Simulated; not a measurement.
# BH2F (singlet): PBE, r2SCAN, PBE0, B3LYP, wB97M-V, B2PLYP, RPA-PBE over vertical spin and charge gaps, cc-pVDZ

Aim: run BH2F (singlet) with these functionals over vertical spin and charge gaps, and hold them against the top wave-function level at the same points.

Method: cc-pVDZ, all electrons in the functionals, frozen cores in the correlation of double hybrids and RPA; program: unnamed code, Gaussian basis.

Plan: PBE, r2SCAN, PBE0, B3LYP, wB97M-V, B2PLYP, RPA-PBE, at charge 0, singlet; charge 0, triplet; charge 1, doublet.

10 further runs of the same task are left out: 7 for a known fault of the program, 3 set aside as unsound or not needed.

### Step 1. The system

The geometry is a PBE0/def2-TZVP stationary point (not a proven minimum).

4 atoms, charge 0, spin multiplicity 1.

Atoms are counted from 1 here; the program's logs count them from 0.

Bond lengths: B1–F2 1.317 Å, B1–H3 1.197 Å, B1–H4 1.197 Å. Angles: F2–B1–H3 117.8°, F2–B1–H4 117.8°, H3–B1–H4 124.4°.

No dispersion term is added; wB97M-V holds VV10 nonlocal correlation. B3LYP takes the VWN-RPA correlation.

The geometry shown and the zero of energy belong to the point charge 0, singlet. The yardstick, UCCSDT(Q), and other wave-function levels (R restricted, U unrestricted, valence and pair active spaces) come from earlier runs.

### Step 2. PBE, charge 0, singlet

File in.yaml:

```yaml
crystal:
  periodic: [false, false, false]
  atoms:
    - {symbol: B, position_ang: [0.000000, 0.000000, 0.750638]}
    - {symbol: F, position_ang: [0.000000, 0.000000, -0.566075]}
    - {symbol: H, position_ang: [0.000000, 1.058917, 1.309286]}
    - {symbol: H, position_ang: [0.000000, -1.058917, 1.309286]}
basis:
  gaussian: {orbitals: cc-pVDZ}
hamiltonian: {xc: {name: PBE}}
output: {orbitals: {seedname: orbitals}}
```

Started as:

```sh
$ dft run in.yaml --threads 1 --pin off --events-out ev --progress --plain --max-ram 4096MiB --backend cpu
```

The program printed:

```text
Functional definition: PBE
  name "PBE"
  cite "Perdew, Burke & Ernzerhof, Phys. Rev. Lett. 77, 3865 (1996) doi:10.1103/PhysRevLett.77.3865"
  parent pbe
  parameter kappa = 0.804
  parameter beta = 0.06672455060314922
  exchange = pbe_x(kappa = kappa, mu = beta*pi^2/3)
  correlation = pbe_c(beta = beta)
406 factors; their error is unknown
mean field evaluation 1: about -3421.5385 eV, gradient 2.1e1 eV
mean field evaluation 2: about -3421.0832 eV, gradient 3.1e1 eV
mean field evaluation 4: about -3422.5440 eV, gradient 8.6e-1 eV
mean field evaluation 8: about -3422.5227 eV, gradient 7.5e-2 eV
mean field -3422.52269486 eV, -125.7753891668 hartree, gradient 2.0e-5 eV, S^2 0.000000; 0 other end points of the search recorded, 0 dependent functions left out
reference -3422.52271805 eV, -125.7753900190 hartree; 8, 8 occupied and 30, 30 virtual orbitals, 406 factors
Total energy: -3422.52271805 eV, -125.7753900190 hartree
```

It took 0.33 s on 1 thread of AMD EPYC 7R13, shared host.

### Step 3. PBE, charge 0, triplet

Changes to in.yaml since step 2:

```diff
@@ -9,2 +9,3 @@
   gaussian: {orbitals: cc-pVDZ}
+magnetization: {spin_polarized: true, initial_magnetization: 2}
 hamiltonian: {xc: {name: PBE}}
```

Launched as before.

The program printed:

```text
Functional definition: PBE
  name "PBE"
  cite "Perdew, Burke & Ernzerhof, Phys. Rev. Lett. 77, 3865 (1996) doi:10.1103/PhysRevLett.77.3865"
  parent pbe
  parameter kappa = 0.804
  parameter beta = 0.06672455060314922
  exchange = pbe_x(kappa = kappa, mu = beta*pi^2/3)
  correlation = pbe_c(beta = beta)
406 factors; their error is unknown
mean field evaluation 1: about -3415.6231 eV, gradient 1.5e1 eV
mean field evaluation 2: about -3414.2124 eV, gradient 2.5e1 eV
mean field evaluation 4: about -3417.3721 eV, gradient 2.6e0 eV
mean field evaluation 8: about -3417.3981 eV, gradient 1.5e-1 eV
mean field evaluation 16: about -3417.3768 eV, gradient 3.3e-5 eV
mean field -3417.37677365 eV, -125.5862800503 hartree, gradient 3.3e-5 eV, S^2 2.002027; 0 other end points of the search recorded, 0 dependent functions left out
reference -3417.37680166 eV, -125.5862810797 hartree; 9, 7 occupied and 29, 31 virtual orbitals, 406 factors
Total energy: -3417.37680166 eV, -125.5862810797 hartree
```

Run time: 0.51 s. Hardware: 1 thread of AMD EPYC 7R13, shared host.

From the report: ⟨S²⟩ of the determinant 2.002 (pure triplet: 2.00).

From charge 0, singlet: +118.7 kcal/mol.

### Step 4. PBE, charge 1, doublet

Changes to in.yaml since step 3:

```diff
@@ -9,3 +9,4 @@
   gaussian: {orbitals: cc-pVDZ}
-magnetization: {spin_polarized: true, initial_magnetization: 2}
+total_charge: 1
+magnetization: {spin_polarized: true, initial_magnetization: 1}
 hamiltonian: {xc: {name: PBE}}
```

The command is unchanged.

The program printed:

```text
Functional definition: PBE
  name "PBE"
  cite "Perdew, Burke & Ernzerhof, Phys. Rev. Lett. 77, 3865 (1996) doi:10.1103/PhysRevLett.77.3865"
  parent pbe
  parameter kappa = 0.804
  parameter beta = 0.06672455060314922
  exchange = pbe_x(kappa = kappa, mu = beta*pi^2/3)
  correlation = pbe_c(beta = beta)
406 factors; their error is unknown
mean field evaluation 1: about -3398.9731 eV, gradient 5.9e1 eV
mean field evaluation 2: about -3286.6473 eV, gradient 1.6e2 eV
mean field evaluation 4: about -3410.0818 eV, gradient 1.1e1 eV
mean field evaluation 8: about -3410.5536 eV, gradient 4.9e-2 eV
mean field -3410.55357649 eV, -125.3355321797 hartree, gradient 3.7e-5 eV, S^2 0.753182; 0 other end points of the search recorded, 0 dependent functions left out
reference -3410.55360018 eV, -125.3355330502 hartree; 8, 7 occupied and 30, 31 virtual orbitals, 406 factors
Total energy: -3410.55360018 eV, -125.3355330502 hartree
```

Run time: 0.45 s. Hardware: 1 thread of AMD EPYC 7R13, shared host.

From the report: ⟨S²⟩ of the determinant 0.753 (pure doublet: 0.75).

From charge 0, singlet: +276.0 kcal/mol.

### Step 5. r2SCAN, charge 0, singlet

Changes to in.yaml since step 4:

```diff
@@ -9,5 +9,3 @@
   gaussian: {orbitals: cc-pVDZ}
-total_charge: 1
-magnetization: {spin_polarized: true, initial_magnetization: 1}
-hamiltonian: {xc: {name: PBE}}
-output: {orbitals: {seedname: orbitals}}
+hamiltonian: {xc: {name: r2SCAN}}
+output: {forces: true}
```

The command is unchanged.

The program printed, cut to the lines that bear on the results:

```text
Functional definition: r2SCAN
  name "r2SCAN"
  cite "Furness, Kaplan, Ning, Perdew & Sun, J. Phys. Chem. Lett. 11, 8208 (2020) doi:10.1021/acs.jpclett.0c02405"
  cite "Furness, Kaplan, Ning, Perdew & Sun, J. Phys. Chem. Lett. 11, 9248 (2020) doi:10.1021/acs.jpclett.0c03077"
  parent r2scan
[...]
406 factors; their error is unknown
[...]
mean field -3424.80713198 eV, -125.8593406826 hartree, gradient 1.5e-5 eV, S^2 0.000000; 0 other end points of the search recorded, 0 dependent functions left out
[...]
reference -3424.80713870 eV, -125.8593409295 hartree; 8, 8 occupied and 30, 30 virtual orbitals, 406 factors
Total energy: -3424.80713870 eV, -125.8593409295 hartree
Atom 0 at     0.000000     0.000000     0.750638 Å, force    -0.000000     0.000000     0.552826 eV/Å
Atom 1 at     0.000000     0.000000    -0.566075 Å, force     0.000000    -0.000000    -0.779430 eV/Å
Atom 2 at     0.000000     1.058917     1.309286 Å, force     0.000000     0.261636     0.113302 eV/Å
Atom 3 at     0.000000    -1.058917     1.309286 Å, force     0.000000    -0.261636     0.113302 eV/Å
Dipole moment:    -0.000000     0.000000     0.113940 e Å
```

It took 0.63 s on 1 thread of AMD EPYC 7R13, shared host.

### Step 6. r2SCAN, charge 0, triplet

Changes to in.yaml since step 5:

```diff
@@ -9,2 +9,3 @@
   gaussian: {orbitals: cc-pVDZ}
+magnetization: {spin_polarized: true, initial_magnetization: 2}
 hamiltonian: {xc: {name: r2SCAN}}
```

The command is unchanged.

The program printed, cut to the lines that bear on the results:

```text
Functional definition: r2SCAN
  name "r2SCAN"
  cite "Furness, Kaplan, Ning, Perdew & Sun, J. Phys. Chem. Lett. 11, 8208 (2020) doi:10.1021/acs.jpclett.0c02405"
  cite "Furness, Kaplan, Ning, Perdew & Sun, J. Phys. Chem. Lett. 11, 9248 (2020) doi:10.1021/acs.jpclett.0c03077"
  parent r2scan
[...]
406 factors; their error is unknown
[...]
mean field -3419.57025530 eV, -125.6668890141 hartree, gradient 8.8e-6 eV, S^2 2.005331; 0 other end points of the search recorded, 0 dependent functions left out
[...]
reference -3419.57026377 eV, -125.6668893256 hartree; 9, 7 occupied and 29, 31 virtual orbitals, 406 factors
Total energy: -3419.57026377 eV, -125.6668893256 hartree
Atom 0 at     0.000000     0.000000     0.750638 Å, force     0.000000    -0.000000    -0.219238 eV/Å
Atom 1 at     0.000000     0.000000    -0.566075 Å, force    -0.000000    -0.000000    -2.172572 eV/Å
Atom 2 at     0.000000     1.058917     1.309286 Å, force    -0.000000     0.810661     1.195905 eV/Å
Atom 3 at     0.000000    -1.058917     1.309286 Å, force    -0.000000    -0.810661     1.195905 eV/Å
Dipole moment:     0.000000    -0.000000     0.157737 e Å
```

Wall time 1.1 s (1 thread of AMD EPYC 7R13, shared host).

From the report: ⟨S²⟩ of the determinant 2.005 (pure triplet: 2.00).

From charge 0, singlet: +120.8 kcal/mol.

### Step 7. r2SCAN, charge 1, doublet

Changes to in.yaml since step 6:

```diff
@@ -9,4 +9,4 @@
   gaussian: {orbitals: cc-pVDZ}
-magnetization: {spin_polarized: true, initial_magnetization: 2}
+total_charge: 1
+magnetization: {spin_polarized: true, initial_magnetization: 1}
 hamiltonian: {xc: {name: r2SCAN}}
-output: {forces: true}
```

The command is unchanged.

The program printed:

```text
Functional definition: r2SCAN
  name "r2SCAN"
  cite "Furness, Kaplan, Ning, Perdew & Sun, J. Phys. Chem. Lett. 11, 8208 (2020) doi:10.1021/acs.jpclett.0c02405"
  cite "Furness, Kaplan, Ning, Perdew & Sun, J. Phys. Chem. Lett. 11, 9248 (2020) doi:10.1021/acs.jpclett.0c03077"
  parent r2scan
  parameter k0 = 0.174
  parameter k1 = 0.065
  parameter a1 = 4.9479
  exchange = r2scan_x(k0 = k0, k1 = k1, a1 = a1)
  correlation = r2scan_c
406 factors; their error is unknown
mean field evaluation 1: about -3402.3742 eV, gradient 5.6e1 eV
mean field evaluation 2: about -3311.2569 eV, gradient 1.5e2 eV
mean field evaluation 4: about -3412.4706 eV, gradient 7.0e0 eV
mean field evaluation 8: about -3412.6635 eV, gradient 8.6e-2 eV
mean field evaluation 16: about -3412.6636 eV, gradient 3.0e-6 eV
mean field -3412.66357851 eV, -125.4130733237 hartree, gradient 2.9e-6 eV, S^2 0.757406; 0 other end points of the search recorded, 0 dependent functions left out
reference -3412.66358591 eV, -125.4130735959 hartree; 8, 7 occupied and 30, 31 virtual orbitals, 406 factors
Total energy: -3412.66358591 eV, -125.4130735959 hartree
```

Run time: 0.94 s. Hardware: 1 thread of AMD EPYC 7R13, shared host.

From the report: ⟨S²⟩ of the determinant 0.757 (pure doublet: 0.75).

From charge 0, singlet: +280.0 kcal/mol.

### Step 8. PBE0, charge 0, singlet

Changes to in.yaml since step 7:

```diff
@@ -9,4 +9,3 @@
   gaussian: {orbitals: cc-pVDZ}
-total_charge: 1
-magnetization: {spin_polarized: true, initial_magnetization: 1}
-hamiltonian: {xc: {name: r2SCAN}}
+hamiltonian: {xc: {name: PBE0}}
+output: {forces: true, orbitals: {seedname: orbitals}}
```

Launched as before.

The program printed, cut to the lines that bear on the results:

```text
Functional definition: PBE0
  name "PBE0"
  cite "Adamo & Barone, J. Chem. Phys. 110, 6158 (1999) doi:10.1063/1.478522"
  cite "Perdew, Burke & Ernzerhof, Phys. Rev. Lett. 77, 3865 (1996) doi:10.1103/PhysRevLett.77.3865"
  parent pbe
[...]
345 factors; integrals over basis functions are off by at most 8.0e-4 eV
[...]
mean field -3422.83666088 eV, -125.7869272053 hartree, gradient 6.5e-5 eV, S^2 0.000000; 0 other end points of the search recorded, 0 dependent functions left out
[...]
reference -3422.83667812 eV, -125.7869278387 hartree; 8, 8 occupied and 30, 30 virtual orbitals, 345 factors
Total energy: -3422.83667812 eV, -125.7869278387 hartree
Atom 0 at     0.000000     0.000000     0.750638 Å, force    -0.000000    -0.000000     0.387827 eV/Å
Atom 1 at     0.000000     0.000000    -0.566075 Å, force    -0.000000     0.000000    -0.617266 eV/Å
Atom 2 at     0.000000     1.058917     1.309286 Å, force     0.000000     0.265095     0.114719 eV/Å
Atom 3 at     0.000000    -1.058917     1.309286 Å, force     0.000000    -0.265095     0.114719 eV/Å
Dipole moment:    -0.000000    -0.000000     0.126799 e Å
```

Run time: 0.39 s. Hardware: 1 thread of AMD EPYC 7R13, shared host.

Orbitals, density, ELF and potential are computed afterwards from the orbital file.

Frontier orbitals at PBE0/cc-pVDZ, with the share of their density that lies nearest to each atom:

```
orbital  energy (eV)                                   lies on
   HOMO        -9.18  H3, H4 about 32 % each; F2 24 %; B1 12 %
   LUMO        -0.96  B1 52 %; F2 17 %; H3, H4 about 16 % each
```

ELF in a plane through or near 4 of the atoms.

Values, 10 rows by 14 columns:
```
0.00 0.00 0.00 0.00 0.00 0.00 0.00 0.00 0.00 0.00 0.00 0.00 0.00 0.00
0.00 0.00 0.00 0.00 0.00 0.00 0.00 0.02 0.04 0.01 0.00 0.00 0.00 0.00
0.00 0.00 0.00 0.00 0.00 0.00 0.44 0.96 1.00 0.96 0.41 0.00 0.00 0.00
0.00 0.00 0.00 0.09 0.24 0.08 0.34 0.98 1.00 1.00 0.90 0.05 0.00 0.00
0.00 0.00 0.06 0.55 0.86 0.74 0.35 0.79 0.99 0.94 0.39 0.01 0.00 0.00
0.00 0.00 0.09 0.67 0.64 0.64 0.12 0.85 0.56 0.35 0.05 0.00 0.00 0.00
0.00 0.00 0.01 0.27 0.55 0.29 0.33 0.97 1.00 1.00 0.84 0.04 0.00 0.00
0.00 0.00 0.00 0.00 0.01 0.01 0.43 0.98 1.00 0.99 0.73 0.02 0.00 0.00
0.00 0.00 0.00 0.00 0.00 0.00 0.11 0.51 0.69 0.44 0.04 0.00 0.00 0.00
0.00 0.00 0.00 0.00 0.00 0.00 0.00 0.00 0.00 0.00 0.00 0.00 0.00 0.00
```
The map spans 7.7 Å across and 7.3 Å up, centred on the molecule. Atoms in the plane (x, y in Å): B1 (0.0, 0.0), F2 (-1.3, 0.0), H3 (0.6, 1.1), H4 (0.6, -1.1).

On the surface of density 0.002 e/bohr³ the electrostatic potential runs from -0.60 V near F2 to 1.76 V near B1.

### Step 9. PBE0, charge 0, triplet

Changes to in.yaml since step 8:

```diff
@@ -9,2 +9,3 @@
   gaussian: {orbitals: cc-pVDZ}
+magnetization: {spin_polarized: true, initial_magnetization: 2}
 hamiltonian: {xc: {name: PBE0}}
```

Same command.

The program printed, cut to the lines that bear on the results:

```text
Functional definition: PBE0
  name "PBE0"
  cite "Adamo & Barone, J. Chem. Phys. 110, 6158 (1999) doi:10.1063/1.478522"
  cite "Perdew, Burke & Ernzerhof, Phys. Rev. Lett. 77, 3865 (1996) doi:10.1103/PhysRevLett.77.3865"
  parent pbe
[...]
345 factors; integrals over basis functions are off by at most 8.0e-4 eV
[...]
mean field -3417.37440018 eV, -125.5861928272 hartree, gradient 1.8e-5 eV, S^2 2.004323; 0 other end points of the search recorded, 0 dependent functions left out
[...]
reference -3417.37442124 eV, -125.5861936012 hartree; 9, 7 occupied and 29, 31 virtual orbitals, 345 factors
Total energy: -3417.37442124 eV, -125.5861936012 hartree
Atom 0 at     0.000000     0.000000     0.750638 Å, force    -0.000000    -0.000000    -0.726334 eV/Å
Atom 1 at     0.000000     0.000000    -0.566075 Å, force    -0.000000     0.000000    -1.771113 eV/Å
Atom 2 at     0.000000     1.058917     1.309286 Å, force     0.000000     0.826300     1.248724 eV/Å
Atom 3 at     0.000000    -1.058917     1.309286 Å, force     0.000000    -0.826300     1.248724 eV/Å
Dipole moment:     0.000000    -0.000000     0.182798 e Å
```

Run time: 0.61 s. Hardware: 1 thread of AMD EPYC 7R13, shared host.

From the report: ⟨S²⟩ of the determinant 2.004 (pure triplet: 2.00).

From charge 0, singlet: +126.0 kcal/mol.

### Step 10. PBE0, charge 1, doublet

Changes to in.yaml since step 9:

```diff
@@ -9,4 +9,5 @@
   gaussian: {orbitals: cc-pVDZ}
-magnetization: {spin_polarized: true, initial_magnetization: 2}
+total_charge: 1
+magnetization: {spin_polarized: true, initial_magnetization: 1}
 hamiltonian: {xc: {name: PBE0}}
-output: {forces: true, orbitals: {seedname: orbitals}}
+output: {orbitals: {seedname: orbitals}}
```

Same command.

The program printed:

```text
Functional definition: PBE0
  name "PBE0"
  cite "Adamo & Barone, J. Chem. Phys. 110, 6158 (1999) doi:10.1063/1.478522"
  cite "Perdew, Burke & Ernzerhof, Phys. Rev. Lett. 77, 3865 (1996) doi:10.1103/PhysRevLett.77.3865"
  parent pbe
  parameter a = 0.25
  parameter kappa = 0.804
  parameter beta = 0.06672455060314922
  exchange = (1 - a)*pbe_x(kappa = kappa, mu = beta*pi^2/3) + a*exact_x
  correlation = pbe_c(beta = beta)
344 factors; integrals over basis functions are off by at most 8.0e-4 eV
mean field evaluation 1: about -3400.9205 eV, gradient 5.4e1 eV
mean field evaluation 2: about -3340.4701 eV, gradient 1.3e2 eV
mean field evaluation 4: about -3410.4611 eV, gradient 3.3e0 eV
mean field evaluation 8: about -3410.5077 eV, gradient 5.1e-2 eV
mean field -3410.50767908 eV, -125.3338454812 hartree, gradient 4.2e-5 eV, S^2 0.757106; 0 other end points of the search recorded, 0 dependent functions left out
reference -3410.50769657 eV, -125.3338461240 hartree; 8, 7 occupied and 30, 31 virtual orbitals, 344 factors
Total energy: -3410.50769657 eV, -125.3338461240 hartree
```

Wall time 0.48 s (1 thread of AMD EPYC 7R13, shared host).

From the report: ⟨S²⟩ of the determinant 0.757 (pure doublet: 0.75).

From charge 0, singlet: +284.3 kcal/mol.

### Step 11. B3LYP, charge 0, singlet

Changes to in.yaml since step 10:

```diff
@@ -9,5 +9,2 @@
   gaussian: {orbitals: cc-pVDZ}
-total_charge: 1
-magnetization: {spin_polarized: true, initial_magnetization: 1}
-hamiltonian: {xc: {name: PBE0}}
-output: {orbitals: {seedname: orbitals}}
+hamiltonian: {xc: {name: B3LYP}}
```

The command is unchanged.

The program printed:

```text
Functional definition: B3LYP
  name "B3LYP"
  cite "Stephens, Devlin, Chabalowski & Frisch, J. Phys. Chem. 98, 11623 (1994) doi:10.1021/j100096a001"
  cite "Becke, Phys. Rev. A 38, 3098 (1988) doi:10.1103/PhysRevA.38.3098"
  cite "Lee, Yang & Parr, Phys. Rev. B 37, 785 (1988) doi:10.1103/PhysRevB.37.785"
  cite "Vosko, Wilk & Nusair, Can. J. Phys. 58, 1200 (1980) doi:10.1139/p80-159"
  parameter a0 = 0.2
  parameter ax = 0.72
  parameter ac = 0.81
  exchange = (1 - a0 - ax)*slater_x + ax*b88_x + a0*exact_x
  correlation = (1 - ac)*vwn_rpa_c + ac*lyp_c
406 factors; their error is unknown
mean field evaluation 1: about -3425.8996 eV, gradient 2.2e1 eV
mean field evaluation 2: about -3425.2766 eV, gradient 3.2e1 eV
mean field evaluation 4: about -3426.7361 eV, gradient 4.7e-1 eV
mean field evaluation 8: about -3426.7270 eV, gradient 1.7e-3 eV
mean field -3426.72695767 eV, -125.9298929754 hartree, gradient 2.1e-5 eV, S^2 0.000000; 0 other end points of the search recorded, 0 dependent functions left out
reference -3426.72711934 eV, -125.9298989167 hartree; 8, 8 occupied and 30, 30 virtual orbitals, 406 factors
Total energy: -3426.72711934 eV, -125.9298989167 hartree
```

It took 0.3 s on 1 thread of AMD EPYC 7R13, shared host.

### Step 12. B3LYP, charge 0, triplet

Changes to in.yaml since step 11:

```diff
@@ -9,2 +9,3 @@
   gaussian: {orbitals: cc-pVDZ}
+magnetization: {spin_polarized: true, initial_magnetization: 2}
 hamiltonian: {xc: {name: B3LYP}}
```

Same command.

The program printed, cut to the lines that bear on the results:

```text
Functional definition: B3LYP
  name "B3LYP"
  cite "Stephens, Devlin, Chabalowski & Frisch, J. Phys. Chem. 98, 11623 (1994) doi:10.1021/j100096a001"
  cite "Becke, Phys. Rev. A 38, 3098 (1988) doi:10.1103/PhysRevA.38.3098"
  cite "Lee, Yang & Parr, Phys. Rev. B 37, 785 (1988) doi:10.1103/PhysRevB.37.785"
  cite "Vosko, Wilk & Nusair, Can. J. Phys. 58, 1200 (1980) doi:10.1139/p80-159"
[...]
345 factors; integrals over basis functions are off by at most 8.0e-4 eV
[...]
mean field -3421.18448736 eV, -125.7262109482 hartree, gradient 3.9e-5 eV, S^2 2.004151; 0 other end points of the search recorded, 0 dependent functions left out
reference -3421.18466388 eV, -125.7262174352 hartree; 9, 7 occupied and 29, 31 virtual orbitals, 345 factors
Total energy: -3421.18466388 eV, -125.7262174352 hartree
```

It took 0.51 s on 1 thread of AMD EPYC 7R13, shared host.

From the report: ⟨S²⟩ of the determinant 2.004 (pure triplet: 2.00).

From charge 0, singlet: +127.8 kcal/mol.

### Step 13. B3LYP, charge 1, doublet

Changes to in.yaml since step 12:

```diff
@@ -9,3 +9,4 @@
   gaussian: {orbitals: cc-pVDZ}
-magnetization: {spin_polarized: true, initial_magnetization: 2}
+total_charge: 1
+magnetization: {spin_polarized: true, initial_magnetization: 1}
 hamiltonian: {xc: {name: B3LYP}}
```

The command is unchanged.

The program printed, cut to the lines that bear on the results:

```text
Functional definition: B3LYP
  name "B3LYP"
  cite "Stephens, Devlin, Chabalowski & Frisch, J. Phys. Chem. 98, 11623 (1994) doi:10.1021/j100096a001"
  cite "Becke, Phys. Rev. A 38, 3098 (1988) doi:10.1103/PhysRevA.38.3098"
  cite "Lee, Yang & Parr, Phys. Rev. B 37, 785 (1988) doi:10.1103/PhysRevB.37.785"
  cite "Vosko, Wilk & Nusair, Can. J. Phys. 58, 1200 (1980) doi:10.1139/p80-159"
[...]
344 factors; integrals over basis functions are off by at most 8.0e-4 eV
[...]
mean field -3414.36724176 eV, -125.4756817935 hartree, gradient 2.5e-5 eV, S^2 0.756247; 0 other end points of the search recorded, 0 dependent functions left out
reference -3414.36739627 eV, -125.4756874718 hartree; 8, 7 occupied and 30, 31 virtual orbitals, 344 factors
Total energy: -3414.36739627 eV, -125.4756874718 hartree
```

Wall time 0.48 s (1 thread of AMD EPYC 7R13, shared host).

From the report: ⟨S²⟩ of the determinant 0.756 (pure doublet: 0.75).

From charge 0, singlet: +285.0 kcal/mol.

(Continued in part 2 of 2.)
